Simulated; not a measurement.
# CH2Al (doublet): PBE, r2SCAN, PBE0, B3LYP, wB97M-V, B2PLYP, RPA-PBE over vertical spin and charge gaps, cc-pVTZ, part 2 of 3

Gaussian basis; cc-pVTZ, all electrons in the functionals, frozen cores in the correlation of double hybrids and RPA. The steps go on from the part before.

## Step 14: B3LYP, charge 0, doublet

File in.yaml:

```yaml
crystal:
  periodic: [false, false, false]
  atoms:
    - {symbol: Al, position_ang: [0.000000, 0.000000, 0.704959]}
    - {symbol: C, position_ang: [0.000000, 0.000000, -1.265754]}
    - {symbol: H, position_ang: [0.000000, -0.896128, -1.894102]}
    - {symbol: H, position_ang: [0.000000, 0.896128, -1.894102]}
basis:
  gaussian: {orbitals: cc-pVTZ}
magnetization: {spin_polarized: true, initial_magnetization: 1}
hamiltonian: {xc: {name: B3LYP}}
```

Launch:

```sh
> dft run in.yaml --threads 2 --pin off --events-out ev --progress --plain --max-ram 16896MiB --backend cuda --devices 0, --max-vram 18GiB
```

Log (excerpt; [...] marks lines left out):

```text
Functional definition: B3LYP
  name "B3LYP"
  cite "Stephens, Devlin, Chabalowski & Frisch, J. Phys. Chem. 98, 11623 (1994) doi:10.1021/j100096a001"
  cite "Becke, Phys. Rev. A 38, 3098 (1988) doi:10.1103/PhysRevA.38.3098"
  cite "Lee, Yang & Parr, Phys. Rev. B 37, 785 (1988) doi:10.1103/PhysRevB.37.785"
  cite "Vosko, Wilk & Nusair, Can. J. Phys. 58, 1200 (1980) doi:10.1139/p80-159"
[...]
569 factors; their error is unknown
[...]
mean field -7665.20666955 eV, -281.6911494424 hartree, gradient 1.7e-5 eV, S^2 0.753413; 4 other end points of the search recorded, 0 dependent functions left out
reference -7665.20686679 eV, -281.6911566907 hartree; 11, 10 occupied and 81, 82 virtual orbitals, 569 factors
Total energy: -7665.20686679 eV, -281.6911566907 hartree
```

Run time: 3.3 s. Hardware: 1 × H100 (card shared with other runs) with 2 threads of AMD EPYC 7R13, shared host; peak host memory 0.81 GiB.

From the report: ⟨S²⟩ of the determinant 0.753 (pure doublet: 0.75).

## Step 15: B3LYP, charge 0, quartet

Changes to in.yaml since step 14:

```diff
@@ -9,3 +9,3 @@
   gaussian: {orbitals: cc-pVTZ}
-magnetization: {spin_polarized: true, initial_magnetization: 1}
+magnetization: {spin_polarized: true, initial_magnetization: 3}
 hamiltonian: {xc: {name: B3LYP}}
```

Launched as before.

Log (excerpt; [...] marks lines left out):

```text
Functional definition: B3LYP
  name "B3LYP"
  cite "Stephens, Devlin, Chabalowski & Frisch, J. Phys. Chem. 98, 11623 (1994) doi:10.1021/j100096a001"
  cite "Becke, Phys. Rev. A 38, 3098 (1988) doi:10.1103/PhysRevA.38.3098"
  cite "Lee, Yang & Parr, Phys. Rev. B 37, 785 (1988) doi:10.1103/PhysRevB.37.785"
  cite "Vosko, Wilk & Nusair, Can. J. Phys. 58, 1200 (1980) doi:10.1139/p80-159"
[...]
569 factors; their error is unknown
[...]
mean field -7663.05359879 eV, -281.6120255514 hartree, gradient 1.5e-5 eV, S^2 3.754508; 1 other end points of the search recorded, 0 dependent functions left out
reference -7663.05379050 eV, -281.6120325963 hartree; 12, 9 occupied and 80, 83 virtual orbitals, 569 factors
Total energy: -7663.05379050 eV, -281.6120325963 hartree
```

It took 3.1 s on 1 × H100 (card shared with other runs) with 2 threads of AMD EPYC 7R13, shared host; peak host memory 0.81 GiB.

From the report: ⟨S²⟩ of the determinant 3.755 (pure quartet: 3.75).

From charge 0, doublet: +207.7 kJ/mol.

## Step 16: B3LYP, charge 1, singlet

Changes to in.yaml since step 15:

```diff
@@ -9,3 +9,4 @@
   gaussian: {orbitals: cc-pVTZ}
-magnetization: {spin_polarized: true, initial_magnetization: 3}
+total_charge: 1
+magnetization: {spin_polarized: true, initial_magnetization: 0}
 hamiltonian: {xc: {name: B3LYP}}
```

Launch:

```sh
> dft run in.yaml --threads 1 --pin off --events-out ev --progress --plain --max-ram 2816MiB --backend cpu
```

Log (excerpt; [...] marks lines left out):

```text
Functional definition: B3LYP
  name "B3LYP"
  cite "Stephens, Devlin, Chabalowski & Frisch, J. Phys. Chem. 98, 11623 (1994) doi:10.1021/j100096a001"
  cite "Becke, Phys. Rev. A 38, 3098 (1988) doi:10.1103/PhysRevA.38.3098"
  cite "Lee, Yang & Parr, Phys. Rev. B 37, 785 (1988) doi:10.1103/PhysRevB.37.785"
  cite "Vosko, Wilk & Nusair, Can. J. Phys. 58, 1200 (1980) doi:10.1139/p80-159"
[...]
569 factors; their error is unknown
[...]
mean field -7657.01387974 eV, -281.3900699702 hartree, gradient 9.2e-7 eV, S^2 1.005779; 5 other end points of the search recorded, 0 dependent functions left out
reference -7657.01407965 eV, -281.3900773165 hartree; 10, 10 occupied and 82, 82 virtual orbitals, 569 factors
Total energy: -7657.01407965 eV, -281.3900773165 hartree
```

It took 7.5 s on 1 thread of AMD EPYC 7R13, shared host.

From the report: ⟨S²⟩ of the determinant 1.006 (pure singlet: 0.00). The determinant is far from a pure spin state, so its energy mixes those of several spin states (harmless only where they are near-degenerate, as at dissociation).

From charge 0, doublet: +790.5 kJ/mol.

## Step 17: B3LYP, charge 1, triplet

Changes to in.yaml since step 16:

```diff
@@ -10,3 +10,3 @@
 total_charge: 1
-magnetization: {spin_polarized: true, initial_magnetization: 0}
+magnetization: {spin_polarized: true, initial_magnetization: 2}
 hamiltonian: {xc: {name: B3LYP}}
```

Launch:

```sh
> dft run in.yaml --threads 2 --pin off --events-out ev --progress --plain --max-ram 16896MiB --backend cuda --devices 0, --max-vram 18GiB
```

Log (excerpt; [...] marks lines left out):

```text
Functional definition: B3LYP
  name "B3LYP"
  cite "Stephens, Devlin, Chabalowski & Frisch, J. Phys. Chem. 98, 11623 (1994) doi:10.1021/j100096a001"
  cite "Becke, Phys. Rev. A 38, 3098 (1988) doi:10.1103/PhysRevA.38.3098"
  cite "Lee, Yang & Parr, Phys. Rev. B 37, 785 (1988) doi:10.1103/PhysRevB.37.785"
  cite "Vosko, Wilk & Nusair, Can. J. Phys. 58, 1200 (1980) doi:10.1139/p80-159"
[...]
569 factors; their error is unknown
[...]
mean field -7657.18824719 eV, -281.3964778558 hartree, gradient 5.0e-5 eV, S^2 2.007672; 0 other end points of the search recorded, 0 dependent functions left out
reference -7657.18844788 eV, -281.3964852309 hartree; 11, 9 occupied and 81, 83 virtual orbitals, 569 factors
Total energy: -7657.18844788 eV, -281.3964852309 hartree
```

It took 2.7 s on 1 × H100 (card shared with other runs) with 2 threads of AMD EPYC 7R13, shared host; peak host memory 0.81 GiB.

From the report: ⟨S²⟩ of the determinant 2.008 (pure triplet: 2.00).

From charge 0, doublet: +773.7 kJ/mol.

## Step 18: wB97M-V, charge 0, doublet

Changes to in.yaml since step 17:

```diff
@@ -9,4 +9,4 @@
   gaussian: {orbitals: cc-pVTZ}
-total_charge: 1
-magnetization: {spin_polarized: true, initial_magnetization: 2}
-hamiltonian: {xc: {name: B3LYP}}
+magnetization: {spin_polarized: true, initial_magnetization: 1}
+hamiltonian: {xc: {name: wB97M-V}}
+output: {forces: true, orbitals: {seedname: orbitals}}
```

Launched as before.

Log:

```text
Functional definition: wB97M-V
  name "wB97M-V"
  cite "Mardirossian & Head-Gordon, J. Chem. Phys. 144, 214110 (2016) doi:10.1063/1.4952647"
  cite "Becke, J. Chem. Phys. 107, 8554 (1997) doi:10.1063/1.475007"
  cite "Vydrov & Van Voorhis, J. Chem. Phys. 133, 244103 (2010) doi:10.1063/1.3521275"
  # Of w^i u^j: cxij and so on, Table III.
  parameter omega = 0.3/bohr
  parameter cx = 0.15
  parameter cx01 = 1.007
  parameter cx10 = 0.259
  parameter css00 = 0.443
  parameter css04 = -1.437
  parameter css10 = -4.535
  parameter css20 = -3.390
  parameter css43 = 4.278
  parameter cos00 = 1.000
  parameter cos10 = 1.358
  parameter cos20 = 2.924
  parameter cos21 = -8.812
  parameter cos60 = -1.390
  parameter cos61 = 9.142
  parameter b = 6.0
  parameter c = 0.01
  gx(w, u) = 1 - cx + cx01*u + cx10*w
  gss(w, u) = css00 + css04*u^4 + css10*w + css20*w^2 + css43*w^4*u^3
  gos(w, u) = cos00 + cos10*w + (cos20 + cos21*u)*w^2 + (cos60 + cos61*u)*w^6
  exchange = spin_sum(e_x_unif_sr(omega)*gx(b97_w, b97_u_x)) + cx*exact_x_sr(omega) + exact_x_lr(omega)
  correlation = spin_sum(e_c_pw_mod_same_spin*gss(b97_w, b97_u_same))
      + integral(e_c_pw_mod_opposite_spin*gos(b97_w_opposite, b97_u_opposite)) + vv10(b, c)
557 factors; their error is unknown
144 factors; integrals over basis functions are off by at most 5.9e-5 eV
mean field evaluation 1: about -7654.1391 eV, gradient 3.7e1 eV
mean field evaluation 2: about -7642.2232 eV, gradient 5.1e1 eV
mean field evaluation 4: about -7662.2504 eV, gradient 9.2e-1 eV
mean field evaluation 8: about -7662.2666 eV, gradient 2.6e-2 eV
mean field evaluation 16: about -7662.2720 eV, gradient 2.6e-3 eV
mean field evaluation 32: about -7663.4719 eV, gradient 5.9e-4 eV
mean field -7663.47191078 eV, -281.6273982335 hartree, gradient 2.2e-5 eV, S^2 0.752726; 2 other end points of the search recorded, 0 dependent functions left out
the calculation of the forces begins
reference -7663.47194555 eV, -281.6273995110 hartree; 11, 10 occupied and 81, 82 virtual orbitals, 557 factors
Total energy: -7663.47194555 eV, -281.6273995110 hartree
Atom 0 at     0.000000     0.000000     0.704959 Å, force     0.000000     0.000000     0.097618 eV/Å
Atom 1 at     0.000000     0.000000    -1.265754 Å, force     0.000000    -0.000000    -0.194593 eV/Å
Atom 2 at     0.000000    -0.896128    -1.894102 Å, force    -0.000000     0.100742     0.048488 eV/Å
Atom 3 at     0.000000     0.896128    -1.894102 Å, force    -0.000000    -0.100742     0.048488 eV/Å
Dipole moment:     0.000000     0.000000    -0.167993 e Å
```

Wall time 4.4 s (1 × H100 (card shared with other runs) with 2 threads of AMD EPYC 7R13, shared host); peak host memory 0.87 GiB.

From the report: ⟨S²⟩ of the determinant 0.753 (pure doublet: 0.75).

## Step 19: wB97M-V, charge 0, quartet

Changes to in.yaml since step 18:

```diff
@@ -9,3 +9,3 @@
   gaussian: {orbitals: cc-pVTZ}
-magnetization: {spin_polarized: true, initial_magnetization: 1}
+magnetization: {spin_polarized: true, initial_magnetization: 3}
 hamiltonian: {xc: {name: wB97M-V}}
```

The command is unchanged.

Log:

```text
Functional definition: wB97M-V
  name "wB97M-V"
  cite "Mardirossian & Head-Gordon, J. Chem. Phys. 144, 214110 (2016) doi:10.1063/1.4952647"
  cite "Becke, J. Chem. Phys. 107, 8554 (1997) doi:10.1063/1.475007"
  cite "Vydrov & Van Voorhis, J. Chem. Phys. 133, 244103 (2010) doi:10.1063/1.3521275"
  # Of w^i u^j: cxij and so on, Table III.
  parameter omega = 0.3/bohr
  parameter cx = 0.15
  parameter cx01 = 1.007
  parameter cx10 = 0.259
  parameter css00 = 0.443
  parameter css04 = -1.437
  parameter css10 = -4.535
  parameter css20 = -3.390
  parameter css43 = 4.278
  parameter cos00 = 1.000
  parameter cos10 = 1.358
  parameter cos20 = 2.924
  parameter cos21 = -8.812
  parameter cos60 = -1.390
  parameter cos61 = 9.142
  parameter b = 6.0
  parameter c = 0.01
  gx(w, u) = 1 - cx + cx01*u + cx10*w
  gss(w, u) = css00 + css04*u^4 + css10*w + css20*w^2 + css43*w^4*u^3
  gos(w, u) = cos00 + cos10*w + (cos20 + cos21*u)*w^2 + (cos60 + cos61*u)*w^6
  exchange = spin_sum(e_x_unif_sr(omega)*gx(b97_w, b97_u_x)) + cx*exact_x_sr(omega) + exact_x_lr(omega)
  correlation = spin_sum(e_c_pw_mod_same_spin*gss(b97_w, b97_u_same))
      + integral(e_c_pw_mod_opposite_spin*gos(b97_w_opposite, b97_u_opposite)) + vv10(b, c)
557 factors; their error is unknown
144 factors; integrals over basis functions are off by at most 5.9e-5 eV
mean field evaluation 1: about -7658.9666 eV, gradient 1.9e1 eV
mean field evaluation 2: about -7659.7250 eV, gradient 1.5e1 eV
mean field evaluation 4: about -7661.0830 eV, gradient 4.6e-1 eV
mean field evaluation 8: about -7661.1007 eV, gradient 1.2e-1 eV
mean field evaluation 16: about -7661.1010 eV, gradient 5.0e-5 eV
mean field -7661.10095464 eV, -281.5402672022 hartree, gradient 2.4e-5 eV, S^2 3.754441; 1 other end points of the search recorded, 0 dependent functions left out
the calculation of the forces begins
reference -7661.10098950 eV, -281.5402684835 hartree; 12, 9 occupied and 80, 83 virtual orbitals, 557 factors
Total energy: -7661.10098950 eV, -281.5402684835 hartree
Atom 0 at     0.000000     0.000000     0.704959 Å, force    -0.000000     0.000000    -0.340703 eV/Å
Atom 1 at     0.000000     0.000000    -1.265754 Å, force     0.000000    -0.000000    -0.542741 eV/Å
Atom 2 at     0.000000    -0.896128    -1.894102 Å, force    -0.000000     0.058106     0.441722 eV/Å
Atom 3 at     0.000000     0.896128    -1.894102 Å, force    -0.000000    -0.058106     0.441722 eV/Å
Dipole moment:     0.000000    -0.000000    -0.087669 e Å
```

Run time: 8 s. Hardware: 1 × H100 (card shared with other runs) with 2 threads of AMD EPYC 7R13, shared host; peak host memory 0.88 GiB.

From the report: ⟨S²⟩ of the determinant 3.754 (pure quartet: 3.75).

From charge 0, doublet: +228.8 kJ/mol.

## Step 20: wB97M-V, charge 1, singlet

Changes to in.yaml since step 19:

```diff
@@ -9,4 +9,5 @@
   gaussian: {orbitals: cc-pVTZ}
-magnetization: {spin_polarized: true, initial_magnetization: 3}
+total_charge: 1
+magnetization: {spin_polarized: true, initial_magnetization: 0}
 hamiltonian: {xc: {name: wB97M-V}}
-output: {forces: true, orbitals: {seedname: orbitals}}
+output: {orbitals: {seedname: orbitals}}
```

Launch:

```sh
> dft run in.yaml --threads 1 --pin off --events-out ev --progress --plain --max-ram 2816MiB --backend cpu
```

Log (excerpt; [...] marks lines left out):

```text
Functional definition: wB97M-V
  name "wB97M-V"
  cite "Mardirossian & Head-Gordon, J. Chem. Phys. 144, 214110 (2016) doi:10.1063/1.4952647"
  cite "Becke, J. Chem. Phys. 107, 8554 (1997) doi:10.1063/1.475007"
  cite "Vydrov & Van Voorhis, J. Chem. Phys. 133, 244103 (2010) doi:10.1063/1.3521275"
  # Of w^i u^j: cxij and so on, Table III.
[...]
  gx(w, u) = 1 - cx + cx01*u + cx10*w
[...]
      + integral(e_c_pw_mod_opposite_spin*gos(b97_w_opposite, b97_u_opposite)) + vv10(b, c)
557 factors; their error is unknown
144 factors; integrals over basis functions are off by at most 5.9e-5 eV
[...]
mean field -7655.26177523 eV, -281.3256813171 hartree, gradient 1.0e-5 eV, S^2 1.003921; 5 other end points of the search recorded, 0 dependent functions left out
reference -7655.26181302 eV, -281.3256827056 hartree; 10, 10 occupied and 82, 82 virtual orbitals, 557 factors
Total energy: -7655.26181302 eV, -281.3256827056 hartree
```

Wall time 20 s (1 thread of AMD EPYC 7R13, shared host); peak memory 0.33 GiB.

From the report: ⟨S²⟩ of the determinant 1.004 (pure singlet: 0.00). The determinant is far from a pure spin state, so its energy mixes those of several spin states (harmless only where they are near-degenerate, as at dissociation).

From charge 0, doublet: +792.2 kJ/mol.

## Step 21: wB97M-V, charge 1, triplet

Changes to in.yaml since step 20:

```diff
@@ -10,4 +10,4 @@
 total_charge: 1
-magnetization: {spin_polarized: true, initial_magnetization: 0}
+magnetization: {spin_polarized: true, initial_magnetization: 2}
 hamiltonian: {xc: {name: wB97M-V}}
-output: {orbitals: {seedname: orbitals}}
+output: {forces: true, orbitals: {seedname: orbitals}}
```

Launch:

```sh
> dft run in.yaml --threads 2 --pin off --events-out ev --progress --plain --max-ram 16896MiB --backend cuda --devices 0, --max-vram 18GiB
```

Log:

```text
Functional definition: wB97M-V
  name "wB97M-V"
  cite "Mardirossian & Head-Gordon, J. Chem. Phys. 144, 214110 (2016) doi:10.1063/1.4952647"
  cite "Becke, J. Chem. Phys. 107, 8554 (1997) doi:10.1063/1.475007"
  cite "Vydrov & Van Voorhis, J. Chem. Phys. 133, 244103 (2010) doi:10.1063/1.3521275"
  # Of w^i u^j: cxij and so on, Table III.
  parameter omega = 0.3/bohr
  parameter cx = 0.15
  parameter cx01 = 1.007
  parameter cx10 = 0.259
  parameter css00 = 0.443
  parameter css04 = -1.437
  parameter css10 = -4.535
  parameter css20 = -3.390
  parameter css43 = 4.278
  parameter cos00 = 1.000
  parameter cos10 = 1.358
  parameter cos20 = 2.924
  parameter cos21 = -8.812
  parameter cos60 = -1.390
  parameter cos61 = 9.142
  parameter b = 6.0
  parameter c = 0.01
  gx(w, u) = 1 - cx + cx01*u + cx10*w
  gss(w, u) = css00 + css04*u^4 + css10*w + css20*w^2 + css43*w^4*u^3
  gos(w, u) = cos00 + cos10*w + (cos20 + cos21*u)*w^2 + (cos60 + cos61*u)*w^6
  exchange = spin_sum(e_x_unif_sr(omega)*gx(b97_w, b97_u_x)) + cx*exact_x_sr(omega) + exact_x_lr(omega)
  correlation = spin_sum(e_c_pw_mod_same_spin*gss(b97_w, b97_u_same))
      + integral(e_c_pw_mod_opposite_spin*gos(b97_w_opposite, b97_u_opposite)) + vv10(b, c)
557 factors; their error is unknown
144 factors; integrals over basis functions are off by at most 5.9e-5 eV
mean field evaluation 1: about -7647.0589 eV, gradient 3.9e1 eV
mean field evaluation 2: about -7647.5742 eV, gradient 3.5e1 eV
mean field evaluation 4: about -7655.4645 eV, gradient 7.2e-1 eV
mean field evaluation 8: about -7655.4808 eV, gradient 4.7e-2 eV
mean field evaluation 16: about -7655.4856 eV, gradient 1.0e-4 eV
mean field -7655.48561072 eV, -281.3339071196 hartree, gradient 2.4e-5 eV, S^2 2.008226; 0 other end points of the search recorded, 0 dependent functions left out
the calculation of the forces begins
reference -7655.48564836 eV, -281.3339085026 hartree; 11, 9 occupied and 81, 83 virtual orbitals, 557 factors
Total energy: -7655.48564836 eV, -281.3339085026 hartree
Atom 0 at     0.000000     0.000000     0.704959 Å, force    -0.000000     0.000000    -0.765876 eV/Å
Atom 1 at     0.000000     0.000000    -1.265754 Å, force     0.000000    -0.000000    -0.483011 eV/Å
Atom 2 at     0.000000    -0.896128    -1.894102 Å, force    -0.000000    -0.114194     0.624443 eV/Å
Atom 3 at     0.000000     0.896128    -1.894102 Å, force    -0.000000     0.114194     0.624443 eV/Å
Dipole moment:     0.000000     0.000000     0.454986 e Å
```

Run time: 2.8 s. Hardware: 1 × H100 (card shared with other runs) with 2 threads of AMD EPYC 7R13, shared host; peak host memory 0.87 GiB.

From the report: ⟨S²⟩ of the determinant 2.008 (pure triplet: 2.00).

From charge 0, doublet: +770.6 kJ/mol.

## Step 22: B2PLYP, charge 0, doublet

Changes to in.yaml since step 21:

```diff
@@ -9,5 +9,4 @@
   gaussian: {orbitals: cc-pVTZ}
-total_charge: 1
-magnetization: {spin_polarized: true, initial_magnetization: 2}
-hamiltonian: {xc: {name: wB97M-V}}
-output: {forces: true, orbitals: {seedname: orbitals}}
+magnetization: {spin_polarized: true, initial_magnetization: 1}
+hamiltonian: {xc: {name: B2PLYP}}
+correlation: {electrons: outside_noble_gas}
```

The command is unchanged.

Log (excerpt; [...] marks lines left out):

```text
Functional definition: B2PLYP
  name "B2PLYP"
  cite "Grimme, J. Chem. Phys. 124, 034108 (2006) doi:10.1063/1.2148954"
  cite "Becke, Phys. Rev. A 38, 3098 (1988) doi:10.1103/PhysRevA.38.3098"
  cite "Lee, Yang & Parr, Phys. Rev. B 37, 785 (1988) doi:10.1103/PhysRevB.37.785"
[...]
542 factors; integrals over basis functions are off by at most 1.4e-3 eV
[...]
mean field -7658.49091417 eV, -281.4443499843 hartree, gradient 9.3e-7 eV, S^2 0.755343; 8 other end points of the search recorded, 0 dependent functions left out
6 core orbitals not correlated: weight in the atoms' cores, before any rotation towards them, 1.000 or more for the frozen orbitals, at most 0.000 for the correlated occupied ones
reference -7658.49103708 eV, -281.4443545009 hartree; 5, 4 occupied and 81, 82 virtual orbitals, 542 factors
second order -6.70569821 eV of doubles, -0.00000000 eV of singles
Total energy: -7660.30157559 eV, -281.5108905641 hartree
```

Wall time 6.5 s (1 × H100 (card shared with other runs) with 2 threads of AMD EPYC 7R13, shared host); peak host memory 0.8 GiB.

From the report: ⟨S²⟩ of the determinant 0.755 (pure doublet: 0.75).

## Step 23: B2PLYP, charge 0, quartet

Changes to in.yaml since step 22:

```diff
@@ -9,3 +9,3 @@
   gaussian: {orbitals: cc-pVTZ}
-magnetization: {spin_polarized: true, initial_magnetization: 1}
+magnetization: {spin_polarized: true, initial_magnetization: 3}
 hamiltonian: {xc: {name: B2PLYP}}
```

Same command.

Log (excerpt; [...] marks lines left out):

```text
Functional definition: B2PLYP
  name "B2PLYP"
  cite "Grimme, J. Chem. Phys. 124, 034108 (2006) doi:10.1063/1.2148954"
  cite "Becke, Phys. Rev. A 38, 3098 (1988) doi:10.1103/PhysRevA.38.3098"
  cite "Lee, Yang & Parr, Phys. Rev. B 37, 785 (1988) doi:10.1103/PhysRevB.37.785"
[...]
542 factors; integrals over basis functions are off by at most 1.4e-3 eV
[...]
mean field -7656.55624816 eV, -281.3732523198 hartree, gradient 4.1e-6 eV, S^2 3.758095; 2 other end points of the search recorded, 0 dependent functions left out
6 core orbitals not correlated: weight in the atoms' cores, before any rotation towards them, 1.000 or more for the frozen orbitals, at most 0.000 for the correlated occupied ones
reference -7656.55636879 eV, -281.3732567528 hartree; 6, 3 occupied and 80, 83 virtual orbitals, 542 factors
second order -6.01203991 eV of doubles, -0.00000000 eV of singles
Total energy: -7658.17961957 eV, -281.4329101186 hartree
```

Wall time 4.3 s (1 × H100 (card shared with other runs) with 2 threads of AMD EPYC 7R13, shared host); peak host memory 0.79 GiB.

From the report: ⟨S²⟩ of the determinant 3.758 (pure quartet: 3.75).

From charge 0, doublet: +204.7 kJ/mol.

## Step 24: B2PLYP, charge 1, singlet

Changes to in.yaml since step 23:

```diff
@@ -9,3 +9,4 @@
   gaussian: {orbitals: cc-pVTZ}
-magnetization: {spin_polarized: true, initial_magnetization: 3}
+total_charge: 1
+magnetization: {spin_polarized: true, initial_magnetization: 0}
 hamiltonian: {xc: {name: B2PLYP}}
```

Launch:

```sh
> dft run in.yaml --threads 1 --pin off --events-out ev --progress --plain --max-ram 2816MiB --backend cpu
```

Log (excerpt; [...] marks lines left out):

```text
Functional definition: B2PLYP
  name "B2PLYP"
  cite "Grimme, J. Chem. Phys. 124, 034108 (2006) doi:10.1063/1.2148954"
  cite "Becke, Phys. Rev. A 38, 3098 (1988) doi:10.1103/PhysRevA.38.3098"
  cite "Lee, Yang & Parr, Phys. Rev. B 37, 785 (1988) doi:10.1103/PhysRevB.37.785"
[...]
542 factors; integrals over basis functions are off by at most 1.4e-3 eV
[...]
mean field -7650.64853183 eV, -281.1561477488 hartree, gradient 7.8e-7 eV, S^2 1.010786; 10 other end points of the search recorded, 0 dependent functions left out
6 core orbitals not correlated: weight in the atoms' cores, before any rotation towards them, 1.000 or more for the frozen orbitals, at most 0.000 for the correlated occupied ones
reference -7650.64865837 eV, -281.1561523992 hartree; 4, 4 occupied and 82, 82 virtual orbitals, 542 factors
second order -5.72420385 eV of doubles, -0.00000000 eV of singles
Total energy: -7652.19419341 eV, -281.2129497643 hartree
```

It took 12 s on 1 thread of AMD EPYC 7R13, shared host.

From the report: ⟨S²⟩ of the determinant 1.011 (pure singlet: 0.00). The determinant is far from a pure spin state, so its energy mixes those of several spin states (harmless only where they are near-degenerate, as at dissociation).

From charge 0, doublet: +782.2 kJ/mol.

(Part 2 of 3 ends here.)
